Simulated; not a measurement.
InAs:
```yaml
crystal:
  lattice:
    - [0.00000, 3.04363, 3.04363]
    - [3.04363, 0.00000, 3.04363]
    - [3.04363, 3.04363, 0.00000]
  atoms:
    - { symbol: In, position: [0.25000, 0.25000, 0.25000] }
    - { symbol: As, position: [0.00000, 0.00000, 0.00000] }
```

Relaxed with PBEsol. Special points in fractions of this cell's reciprocal vectors: Γ (0.000, 0.000, 0.000); X (0.500, 0.000, 0.500); U (0.625, 0.250, 0.625); K (0.375, 0.375, 0.750); L (0.500, 0.500, 0.500); W (0.500, 0.250, 0.750).

Question: List the band energies nearest the Fermi level at these points for PBEsol (plane waves, PAW).

Answer: In eV from the Fermi level; about four levels below and three above (degenerate sets whole), none deeper than 8.9 eV; points with the same levels are listed once.

| k | below | above |
|---|---|---|
| Γ | -0.40 -0.02 -0.02 -0.02 | 3.84 3.84 3.84 |
| X | -5.80 -2.29 -2.29 | 1.46 1.97 8.93 |
| U | -5.67 -3.23 -1.92 | 2.02 4.15 7.13 |
| L | -5.72 -0.98 -0.98 | 0.82 4.61 4.61 |
| W | -5.66 -2.92 -2.83 | 4.08 4.19 4.86 |

Space group F-43m (zinc blende). Symmetry was held in the PBEsol relaxation; phonons on a q-mesh show no instability. The measured gap is 0.44 eV (E0, Γ; static lattice; as given in arXiv:2302.06325), which this level misses. The Fermi level of a semimetal is unsure by some 0.05 eV on such meshes. Scalar-relativistic: spin–orbit coupling is off unless named, which matters more the heavier the elements.

Potentials: the earlier of the program's two PAW sets. The files were generated under PBE; for other functionals the program regenerates the frozen cores, and for LDA and PBEsol the local potential too.
